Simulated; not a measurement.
Problem. NaF (rock salt, Fm-3m) is relaxed with the unnamed program at the LDA level (PAW). What lattice parameters of the conventional cell result?

Solution. a = 4.503 Å.

Problem. Is it a metal or does it have a gap at this level?

Solution. A gap of 6.46 eV, direct.

Measured, for comparison: gap (eV) 11.70 [temperature not stated; as given in David Koller, Peter Blaha, Fabien Tran, Journal of Physics Condensed Matter (2013), arXiv:1304.4470] against 6.46; a (Å) 4.582 [static lattice; 0 K; as given in Daniel Mejia-Rodriguez, S. B. Trickey, Physical review. B. (2018), arXiv:1807.09216] against 4.503. The calculation is for a static lattice.

Symmetry was held in the LDA relaxation; phonons on a q-mesh show no instability.

Potentials: the later of the program's two PAW sets.
